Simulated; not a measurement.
**Property card for Os**

Os:
```xyz
2
Lattice="2.7285 0.0000 0.0000 -1.3642 2.3629 0.0000 0.0000 0.0000 4.3093" Properties=species:S:1:pos:R:3 pbc="T T T"
Os     0.0000     1.5753     3.2320
Os     1.3642     0.7876     1.0773
```

Space group P6_3/mmc (No. 194), hcp (Mg type); conventional cell a = b = 2.7285 Å, c = 4.3093 Å, α = β = 90.00°, γ = 120.00°.

Method: PBEsol (plane waves, PAW). The cell and atoms are relaxed at this level. Other levels are named where they apply.

**Cell and energy**

```
Item                   Value
---------------  -----------
Volume per atom     13.89 Å³
Density          22.74 g/cm³
```

**Electronic structure**

```
Quantity                                                                    Result
------------------------------------  --------------------------------------------
Electronic character                                             metallic (no gap)
Density of states at the Fermi level  0.59 states/eV per atom (mean over ±0.08 eV)
```

**Mechanics**

```
Property                                                                                     Result
--------------------------------------------  -----------------------------------------------------
Bulk modulus (Birch–Murnaghan fit)                                                          431 GPa
Pressure derivative B′                                                                          4.7
Elastic constants (relaxed ions, GPa)         C11 = 792, C12 = 241, C13 = 235, C33 = 887, C44 = 276
Mechanical stability                                         stable (all eigenvalues of C positive)
Hill bulk and shear moduli                                                          432 and 282 GPa
Young's modulus                                                                             696 GPa
Poisson's ratio                                                                                0.23
Debye temperature from the elastic constants                                                  484 K
```

Measured values beside these (the calculation is for a static lattice, so differences also hold thermal and zero-point effects unless the basis says static lattice):

```tsv
quantity	measured	PBEsol	basis and source
V (Å³/atom)	13.85	13.89	static lattice; 0 K; as given in K. Lejaeghere, V. Van Speybroeck, G. Van Oost et al., Critical reviews in solid state and materials sciences (2013), arXiv:1204.2733
B₀ (GPa)	425	431	static lattice; 0 K; zero-point energy and finite temperature contributions removed; as given in Vázquez-Parga, Fernández-Martínez, Viñes, J. Chem. Theory Comput. (2023), doi:10.1021/acs.jctc.3c00612
C11 (GPa)	763	792	0 K or low temperature; 0 K; as given in Zhong-Li Liu, Ya-Dong Wei, Xiao-Dong Xu et al., Computational Materials Science (2023), arXiv:2002.00005
C12 (GPa)	228	241	0 K or low temperature; 0 K; as given in Zhong-Li Liu, Ya-Dong Wei, Xiao-Dong Xu et al., Computational Materials Science (2023), arXiv:2002.00005
C13 (GPa)	218	235	0 K or low temperature; 0 K; as given in Zhong-Li Liu, Ya-Dong Wei, Xiao-Dong Xu et al., Computational Materials Science (2023), arXiv:2002.00005
C33 (GPa)	843	887	0 K or low temperature; 0 K; as given in Zhong-Li Liu, Ya-Dong Wei, Xiao-Dong Xu et al., Computational Materials Science (2023), arXiv:2002.00005
C44 (GPa)	269	276	0 K or low temperature; 0 K; as given in Zhong-Li Liu, Ya-Dong Wei, Xiao-Dong Xu et al., Computational Materials Science (2023), arXiv:2002.00005
```

Symmetry was held in the PBEsol relaxation. No spin polarisation was allowed. As this level gives no gap, shear constants depend on the k-mesh and smearing (Fermi–Dirac, 0.1 eV here). Axis ratios of metals converge slowly with the k-mesh, so a and c are less sure than the volume. Spin–orbit coupling is left out wherever it is not named.

Potentials: the later of the program's two PAW sets.
